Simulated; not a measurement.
# O₂+ (doublet): correlated methods under varied settings

What do other methods and options give for O₂+ (doublet) at this geometry, and how long do they take?

Method: the settings change from run to run; program: unnamed code, Gaussian basis.

14 further runs of the same task are left out: 5 that didn't finish, 9 set aside as unsound or not needed. Runs told in other sessions of the task aren't counted.

**1. The system**

The geometry is a PBE0/def2-TZVP stationary point (not a proven minimum) of the parent state, kept for this charge and spin.

2 atoms, charge 1, spin multiplicity 2.

Atoms are counted from 1 here; the program's logs count them from 0.

Bond lengths: O1–O2 1.193 Å.

As a file:

```tsv
atom	x (Å)	y (Å)	z (Å)
O1	0.0000	0.0000	0.0000
O2	0.0000	0.0000	1.1928
```

**2. MRCISD+Q(relaxed)(3,2)/STO-3G**

File in.yaml:

```yaml
crystal:
  periodic: [false, false, false]
  atoms:
    - {symbol: O, position_ang: [0.000000, 0.000000, 0.000000]}
    - {symbol: O, position_ang: [0.000000, 0.000000, 1.192820]}
basis:
  gaussian: {orbitals: STO-3G, fitting: {mean_field: def2-universal-jkfit}}
total_charge: 1
magnetization: {spin_polarized: false, initial_magnetization: 1}
correlation: {method: fic_mrcisd_q_relaxed, electrons: all, active_space: {window: {electrons: 3, orbitals: 2}}}
```

Run with:

```sh
> dft run in.yaml --threads 1 --pin off --events-out ev --progress --plain --max-ram 2393MiB
```

The program printed (excerpt; [...] marks lines left out):

```text
Functional definition: HF
  name "HF"
  cite "Fock, Z. Phys. 61, 126 (1930) doi:10.1007/BF01340294"
  parent pbe
[...]
154 factors; integrals over basis functions are off by at most 5.1e-3 eV
[...]
mean field -4006.18479497 eV, -147.2245757257 hartree, gradient 4.9e-7 eV, S^2 0.750000; 7 other end points of the search recorded, 0 dependent functions left out
reference -4006.17029177 eV, -147.2240427428 hartree; 8, 7 occupied and 2, 3 virtual orbitals, 154 factors
state -4006.18479497 eV, -147.2245757257 hartree
contracted CI cycle   1: correlation 0.00000000 eV, 0.0000000000 hartree, residual 1.66e1 eV
contracted CI cycle   2: correlation -4.28017694 eV, -0.1572936015 hartree, residual 3.38e0 eV
contracted CI cycle   3: correlation -4.75805589 eV, -0.1748553288 hartree, residual 1.88e0 eV
contracted CI cycle   4: correlation -4.86089430 eV, -0.1786345705 hartree, residual 6.12e-1 eV
contracted CI cycle   5: correlation -4.86679237 eV, -0.1788513206 hartree, residual 2.03e-1 eV
contracted CI cycle   6: correlation -4.86773884 eV, -0.1788861031 hartree, residual 8.77e-2 eV
contracted CI cycle   7: correlation -4.86791946 eV, -0.1788927405 hartree, residual 5.10e-2 eV
contracted CI cycle   8: correlation -4.86795364 eV, -0.1788939966 hartree, residual 1.90e-2 eV
contracted CI cycle   9: correlation -4.86796031 eV, -0.1788942418 hartree, residual 7.56e-3 eV
contracted CI cycle  10: correlation -4.86796125 eV, -0.1788942763 hartree, residual 4.46e-3 eV
contracted CI cycle  11: correlation -4.86796134 eV, -0.1788942796 hartree, residual 1.49e-3 eV
contracted CI cycle  12: correlation -4.86796135 eV, -0.1788942800 hartree, residual 3.54e-4 eV
state -4006.18479497 eV, -147.2245757257 hartree; corrected -4011.72765035 eV, -147.4282719036 hartree
WARN: 1 active orbitals are nearly empty or full. The corrections depend on them more than the energy does, and are more stable in an active space without them
Total energy: -4011.72765035 eV, -147.4282719036 hartree
```

Wall time 0.27 s (1 thread of Arm Neoverse V1, shared host).

From the report: 2 determinants; active occupations 2.00, 1.00. The report marks this result as in doubt.

**3. NEVPT4(SD)(5,5)/STO-3G**

File in.yaml:

```yaml
crystal:
  periodic: [false, false, false]
  atoms:
    - {symbol: O, position_ang: [0.000000, 0.000000, 0.000000]}
    - {symbol: O, position_ang: [0.000000, 0.000000, 1.192820]}
basis:
  gaussian: {orbitals: STO-3G}
total_charge: 1
magnetization: {spin_polarized: false, initial_magnetization: 1}
correlation: {method: fic_nevpt4_sd, electrons: valence, active_space: {window: {electrons: 5, orbitals: 5}, states: [{multiplicity: 2, weights: [1, 0.5, 1]}]}}
```

Same command.

The program printed (excerpt; [...] marks lines left out):

```text
Functional definition: HF
  name "HF"
  cite "Fock, Z. Phys. 61, 126 (1930) doi:10.1007/BF01340294"
  parent pbe
[...]
149 factors; integrals over basis functions are off by at most 4.3e-8 eV
[...]
mean field -4006.18132227 eV, -147.2244481063 hartree, gradient 1.3e-6 eV, S^2 0.750000; 6 other end points of the search recorded, 0 dependent functions left out
reference -4006.16689571 eV, -147.2239179398 hartree; 8, 7 occupied and 2, 3 virtual orbitals, 149 factors
state -4009.40248266 eV, -147.3428235671 hartree
state -4009.38290125 eV, -147.3421039635 hartree
state -4003.59999776 eV, -147.1295861800 hartree
state -4009.40248266 eV, -147.3428235671 hartree; corrected -4011.47129975 eV, -147.4188511931 hartree
state -4009.38290125 eV, -147.3421039635 hartree; corrected -4011.47428376 eV, -147.4189608534 hartree
state -4003.59999776 eV, -147.1295861800 hartree; corrected -4005.48583625 eV, -147.1988894662 hartree
Total energy: -4009.07771115 eV, -147.3308884344 hartree
```

It took 1 s on 1 thread of Arm Neoverse V1, shared host.

From the report: 28 determinants; active occupations (of the averaged states) 1.82, 1.66, 0.96, 0.57, 0.00.

**4. MP2 on UHF/6-31G**

File in.yaml:

```yaml
crystal:
  periodic: [false, false, false]
  atoms:
    - {symbol: O, position_ang: [0.000000, 0.000000, 0.000000]}
    - {symbol: O, position_ang: [0.000000, 0.000000, 1.192820]}
basis:
  gaussian: {orbitals: 6-31G}
total_charge: 1
magnetization: {spin_polarized: true, initial_magnetization: 1}
correlation: {method: mp2, electrons: valence}
```

Same command.

The program printed (excerpt; [...] marks lines left out):

```text
Functional definition: HF
  name "HF"
  cite "Fock, Z. Phys. 61, 126 (1930) doi:10.1007/BF01340294"
  parent pbe
[...]
155 factors; integrals over basis functions are off by at most 9.7e-5 eV
[...]
mean field -4056.41030481 eV, -149.0703291681 hartree, gradient 1.5e-6 eV, S^2 1.381743; 10 other end points of the search recorded, 0 dependent functions left out
2 core orbitals not correlated: weight in the atoms' cores, before any rotation towards them, 1.000 or more for the frozen orbitals, at most 0.000 for the correlated occupied ones
reference -4056.41030481 eV, -149.0703291681 hartree; 6, 5 occupied and 10, 11 virtual orbitals, 155 factors
second order -5.37209029 eV of doubles, -0.00000000 eV of singles
Total energy: -4061.78239510 eV, -149.2677498451 hartree
```

Run time: 0.18 s. Hardware: 1 thread of Arm Neoverse V1, shared host.

From the report: ⟨S²⟩ of the determinant 1.382 (pure doublet: 0.75). The determinant of MP2 (⟨S²⟩ 1.38) is far from a pure spin state, so its energy mixes those of several spin states; that is harmless only where they are near-degenerate.

**5. CCSD on UHF/6-31G**

Edit in.yaml of step 4 so:

```diff
@@ -9,2 +9,2 @@
 magnetization: {spin_polarized: true, initial_magnetization: 1}
-correlation: {method: mp2, electrons: valence}
+correlation: {method: ccsd, electrons: valence}
```

The command is unchanged.

The program printed (excerpt; [...] marks lines left out):

```text
Functional definition: HF
  name "HF"
  cite "Fock, Z. Phys. 61, 126 (1930) doi:10.1007/BF01340294"
  parent pbe
[...]
155 factors; integrals over basis functions are off by at most 9.7e-5 eV
[...]
mean field -4056.41030481 eV, -149.0703291681 hartree, gradient 1.5e-6 eV, S^2 1.381743; 12 other end points of the search recorded, 0 dependent functions left out
determinant -4056.41030481 eV, -149.0703291681 hartree, with singles and doubles -4063.33540493 eV, -149.3248219036 hartree
determinant -4055.38911711 eV, -149.0328012122 hartree, with singles and doubles -4063.33205055 eV, -149.3246986323 hartree
determinant -4056.41030481 eV, -149.0703291681 hartree, with singles and doubles -4063.39775671 eV, -149.3271132891 hartree
determinant -4055.38911711 eV, -149.0328012122 hartree, with singles and doubles -4063.32989978 eV, -149.3246195931 hartree
determinant -4055.38429925 eV, -149.0326241594 hartree, with singles and doubles -4063.32242382 eV, -149.3243448564 hartree
determinant -4055.38429925 eV, -149.0326241594 hartree, with singles and doubles -4063.32210422 eV, -149.3243331115 hartree
2 core orbitals not correlated: weight in the atoms' cores, before any rotation towards them, 1.000 or more for the frozen orbitals, at most 0.000 for the correlated occupied ones
reference -4056.41030481 eV, -149.0703291681 hartree; 6, 5 occupied and 10, 11 virtual orbitals, 155 factors
second order -5.37209029 eV of doubles, -0.00000000 eV of singles
cycle   1  -6.98745163 eV  change    2.6e-7 eV  update   3.1e-6
WARN: the results are in doubt because among natural orbitals full CI differs from the method by -0.081 eV
Total energy: -4063.39775644 eV, -149.3271132794 hartree
In doubt: among natural orbitals full CI differs from the method by -0.081 eV
```

It took 0.63 s on 1 thread of Arm Neoverse V1, shared host.

From the report: ⟨S²⟩ of the determinant 1.382 (pure doublet: 0.75); correlation -6.9875 eV; T1 0.113; largest double amplitude 0.25. The determinant of CCSD (⟨S²⟩ 1.38) is far from a pure spin state, so its energy mixes those of several spin states; that is harmless only where they are near-degenerate. The program marks this result as in doubt; its last lines say why.

**6. BCCD on ROHF/6-31G**

File in.yaml:

```yaml
crystal:
  periodic: [false, false, false]
  atoms:
    - {symbol: O, position_ang: [0.000000, 0.000000, 0.000000]}
    - {symbol: O, position_ang: [0.000000, 0.000000, 1.192820]}
basis:
  gaussian: {orbitals: 6-31G, point_charges: [{charge: -0.50, position_ang: [3.769, -0.078, 0.189]}]}
total_charge: 1
magnetization: {spin_polarized: false, initial_magnetization: 1}
correlation: {method: bccd, electrons: valence, diis_vectors: 2}
scf: {omitted_lower_state_checks: [cluster_reference]}
output: {forces: true}
```

The command is unchanged.

The program printed (excerpt; [...] marks lines left out):

```text
Functional definition: HF
  name "HF"
  cite "Fock, Z. Phys. 61, 126 (1930) doi:10.1007/BF01340294"
  parent pbe
[...]
155 factors; integrals over basis functions are off by at most 9.7e-5 eV
[...]
mean field -4057.15809653 eV, -149.0978100069 hartree, gradient 3.9e-7 eV, S^2 0.750000; 5 other end points of the search recorded, 0 dependent functions left out
2 core orbitals not correlated: weight in the atoms' cores, before any rotation towards them, 1.000 or more for the frozen orbitals, at most 0.000 for the correlated occupied ones
reference -4057.15809653 eV, -149.0978100069 hartree; 6, 5 occupied and 10, 11 virtual orbitals, 155 factors
second order -8.26818191 eV of doubles, -0.08867787 eV of singles
cycle   1  -7.14937716 eV  change     1.2e0 eV  update   1.7e-1
[...]
cycle   7  -8.02934484 eV  change   -3.0e-8 eV  update   7.4e-9
WARN: the results are in doubt because among natural orbitals full CI differs from the method by -0.207 eV
[...]
Total energy: -4065.18744137 eV, -149.3928829873 hartree
Atom 0 at     0.000000     0.000000     0.000000 Å, force     0.258653    -0.005353     2.115498 eV/Å
Atom 1 at     0.000000     0.000000     1.192820 Å, force     0.248337    -0.005139    -2.168668 eV/Å
Dipole moment:     0.015299    -0.000317    -0.005375 e Å
In doubt: among natural orbitals full CI differs from the method by -0.207 eV
Checks for a lower state left out: cluster_reference
```

It took 0.93 s on 1 thread of Arm Neoverse V1, shared host.

From the report: correlation -8.0293 eV; largest double amplitude 0.19. Mind the lines of doubt at the end of the log.

**7. MP2 on ROHF/6-31G**

File in.yaml:

```yaml
crystal:
  periodic: [false, false, false]
  atoms:
    - {symbol: O, position_ang: [0.000000, 0.000000, 0.000000]}
    - {symbol: O, position_ang: [0.000000, 0.000000, 1.192820]}
basis:
  gaussian: {orbitals: 6-31G}
total_charge: 1
magnetization: {spin_polarized: false, initial_magnetization: 1}
correlation: {method: mp2, electrons: all}
scf: {lower_state_search: light}
```

The command is unchanged.

The program printed:

```text
Functional definition: HF
  name "HF"
  cite "Fock, Z. Phys. 61, 126 (1930) doi:10.1007/BF01340294"
  parent pbe
  exchange = exact_x
  correlation = 0
155 factors; integrals over basis functions are off by at most 9.7e-5 eV
mean field evaluation 1: about -4054.9950 eV, gradient 8.0e0 eV
mean field evaluation 2: about -4055.0276 eV, gradient 8.0e0 eV
mean field evaluation 4: about -4055.1973 eV, gradient 2.8e-1 eV
mean field evaluation 8: about -4055.1962 eV, gradient 1.7e-3 eV
mean field evaluation 16: about -4055.2525 eV, gradient 2.1e-2 eV
mean field evaluation 32: about -4055.1961 eV, gradient 2.1e-1 eV
mean field -4055.25254169 eV, -149.0277821581 hartree, gradient 4.3e-6 eV, S^2 0.750000; 4 other end points of the search recorded, 0 dependent functions left out
mean field evaluation 64: about -4055.3702 eV, gradient 8.7e-1 eV
unrestricted determinant -4056.41030481 eV, -149.0703291681 hartree, S^2 1.3817
reference -4055.25254169 eV, -149.0277821581 hartree; 8, 7 occupied and 10, 11 virtual orbitals, 155 factors
second order -8.31604612 eV of doubles, -0.08918132 eV of singles
Total energy: -4063.65776913 eV, -149.3366685695 hartree
```

It took 0.15 s on 1 thread of Arm Neoverse V1, shared host.

**8. NEVPT2(1,2)/STO-3G**

File in.yaml:

```yaml
crystal:
  periodic: [false, false, false]
  atoms:
    - {symbol: O, position_ang: [0.000000, 0.000000, 0.000000]}
    - {symbol: O, position_ang: [0.000000, 0.000000, 1.192820]}
basis:
  gaussian: {orbitals: STO-3G, fitting: {mean_field: def2-universal-jkfit}}
total_charge: 1
magnetization: {spin_polarized: false, initial_magnetization: 1}
correlation: {method: sc_nevpt2, electrons: valence, active_space: {window: {electrons: 1, orbitals: 2}}}
```

Same command.

The program printed (excerpt; [...] marks lines left out):

```text
Functional definition: HF
  name "HF"
  cite "Fock, Z. Phys. 61, 126 (1930) doi:10.1007/BF01340294"
  parent pbe
[...]
154 factors; integrals over basis functions are off by at most 5.1e-3 eV
[...]
mean field -4006.18479497 eV, -147.2245757257 hartree, gradient 4.9e-7 eV, S^2 0.750000; 7 other end points of the search recorded, 0 dependent functions left out
reference -4006.17029177 eV, -147.2240427428 hartree; 8, 7 occupied and 2, 3 virtual orbitals, 154 factors
state -4006.18479497 eV, -147.2245757257 hartree
state -4006.18479497 eV, -147.2245757257 hartree; corrected -4010.44530359 eV, -147.3811465294 hartree
WARN: 1 active orbitals are nearly empty or full. The corrections depend on them more than the energy does, and are more stable in an active space without them
Total energy: -4010.44530359 eV, -147.3811465294 hartree
```

Wall time 0.15 s (1 thread of Arm Neoverse V1, shared host).

From the report: 2 determinants; active occupations 1.00, 0.00. The report marks this result as in doubt.

**9. CCSD(T)/def2-SVPD**

File in.yaml:

```yaml
crystal:
  periodic: [false, false, false]
  atoms:
    - {symbol: O, position_ang: [0.000000, 0.000000, 0.000000]}
    - {symbol: O, position_ang: [0.000000, 0.000000, 1.192820]}
basis:
  gaussian: {orbitals: def2-SVPD}
total_charge: 1
magnetization: {spin_polarized: true, initial_magnetization: 1}
hamiltonian: {xc: {name: r2SCAN}}
correlation: {method: ccsd_t, electrons: valence}
scf: {lower_state_search: off}
output: {forces: true}
```

Same command.

The program printed (excerpt; [...] marks lines left out):

```text
Functional definition: r2SCAN
  name "r2SCAN"
  cite "Furness, Kaplan, Ning, Perdew & Sun, J. Phys. Chem. Lett. 11, 8208 (2020) doi:10.1021/acs.jpclett.0c02405"
  cite "Furness, Kaplan, Ning, Perdew & Sun, J. Phys. Chem. Lett. 11, 9248 (2020) doi:10.1021/acs.jpclett.0c03077"
  parent r2scan
[...]
446 factors; integrals over basis functions are off by at most 7.6e-4 eV
[...]
mean field -4072.64837302 eV, -149.6670671682 hartree, gradient 5.7e-6 eV, S^2 0.753097; 0 other end points of the search recorded, 0 dependent functions left out
2 core orbitals not correlated: weight in the atoms' cores, before any rotation towards them, 1.000 or more for the frozen orbitals, at most 0.000 for the correlated occupied ones
reference -4054.23836100 eV, -148.9905117052 hartree; 6, 5 occupied and 38, 39 virtual orbitals, 446 factors
second order -12.11145753 eV of doubles, -0.32470671 eV of singles
cycle   1  -10.16949369 eV  change     2.3e0 eV  update   1.4e-1
[...]
cycle  12  -11.15218646 eV  change    1.9e-7 eV  update   4.0e-7
perturbative correction -0.54231107 eV, -0.0199295642 hartree
[...]
Total energy: -4065.93285852 eV, -149.4202765624 hartree
Atom 0 at     0.000000     0.000000     0.000000 Å, force     0.000000     0.000000     5.781414 eV/Å
Atom 1 at     0.000000     0.000000     1.192820 Å, force    -0.000000     0.000000    -5.781414 eV/Å
Dipole moment:     0.000000     0.000000     0.000000 e Å
Checks for a lower state left out: starts, cluster_reference, orbital_swaps, neighbouring_geometries, increment
```

Wall time 6 s (1 thread of Arm Neoverse V1, shared host).

From the report: ⟨S²⟩ of the determinant 0.753 (pure doublet: 0.75); correlation -11.6945 eV; T1 0.006; largest double amplitude 0.18. The orbitals are Kohn-Sham ones, so correlation energy and T1 don't compare with those on Hartree-Fock orbitals.

**10. CCSDT(Q) on UHF/6-31G**

File in.yaml:

```yaml
crystal:
  periodic: [false, false, false]
  atoms:
    - {symbol: O, position_ang: [0.000000, 0.000000, 0.000000]}
    - {symbol: O, position_ang: [0.000000, 0.000000, 1.192820]}
basis:
  gaussian: {orbitals: 6-31G}
total_charge: 1
magnetization: {spin_polarized: true, initial_magnetization: 1}
correlation: {method: ccsdt_q, electrons: outside_noble_gas}
scf: {lower_state_search: off}
```

Same command.

The program printed (excerpt; [...] marks lines left out):

```text
Functional definition: HF
  name "HF"
  cite "Fock, Z. Phys. 61, 126 (1930) doi:10.1007/BF01340294"
  parent pbe
[...]
272 factors; integrals over basis functions are off by at most 3.9e-8 eV
[...]
mean field -4055.38440209 eV, -149.0326279385 hartree, gradient 6.6e-7 eV, S^2 0.761848; 0 other end points of the search recorded, 0 dependent functions left out
2 core orbitals not correlated: weight in the atoms' cores, before any rotation towards them, 1.000 or more for the frozen orbitals, at most 0.000 for the correlated occupied ones
reference -4055.38440209 eV, -149.0326279385 hartree; 6, 5 occupied and 10, 11 virtual orbitals, 272 factors
second order -8.97240784 eV of doubles, -0.00000000 eV of singles
cycle   1  -7.12548371 eV  change     1.8e0 eV  update   1.4e-1
[...]
cycle  15  -8.22244212 eV  change    6.1e-8 eV  update   2.6e-7
perturbative correction -0.14783796 eV, -0.0054329448 hartree
Total energy: -4063.75468217 eV, -149.3402300577 hartree
Checks for a lower state left out: stability, starts, cluster_reference, orbital_swaps, neighbouring_geometries, increment
```

Wall time 3.1 s (1 thread of Arm Neoverse V1, shared host).

From the report: ⟨S²⟩ of the determinant 0.762 (pure doublet: 0.75); correlation -8.3703 eV; T1 0.014; largest double amplitude 0.20.

**11. All runs side by side**

Where basis and cores are those of an earlier FCI/6-31G run (-4063.7475 eV), and the records show the same count of frozen orbitals and kind of state, the miss against it is given; a blank cell means that this couldn't be shown. † marks a result that the program doubts.

```tsv
level	correlated	functions	energy (eV)	from FCI (meV)	time
MRCISD+Q(relaxed)(3,2)/STO-3G †	all	10	-4011.7277		0.27 s
NEVPT4(SD)(5,5)/STO-3G (mean of several states)	valence	10	-4009.0777		1 s
MP2 on UHF/6-31G	valence	18	-4061.7824	1965.1	0.18 s
CCSD on UHF/6-31G †	valence	18	-4063.3978	349.7	0.63 s
BCCD on ROHF/6-31G (beside a point charge) †	valence	18	-4065.1874		0.93 s
MP2 on ROHF/6-31G	all	18	-4063.6578		0.15 s
NEVPT2(1,2)/STO-3G †	valence	10	-4010.4453		0.15 s
CCSD(T)/def2-SVPD (on r2SCAN orbitals)	valence	46	-4065.9329		6 s
CCSDT(Q) on UHF/6-31G	outside noble gas	18	-4063.7547	-7.2	3.1 s
```

**12. What came out**

| quantity | value |
| --- | --- |
| runs | 9 |
| quickest | MP2 on ROHF/6-31G, 0.15 s |
| slowest | CCSD(T)/def2-SVPD (on r2SCAN orbitals), 6 s |

What this shows: Total energies in different bases, with other cores or another treatment of relativity can't be set against each other. CCSD(T)/def2-SVPD (on r2SCAN orbitals) took 40 times as long as MP2 on ROHF/6-31G; the jobs differ in more than the method. Among the correlated runs with a miss given, it spans -7 to +1965 meV.
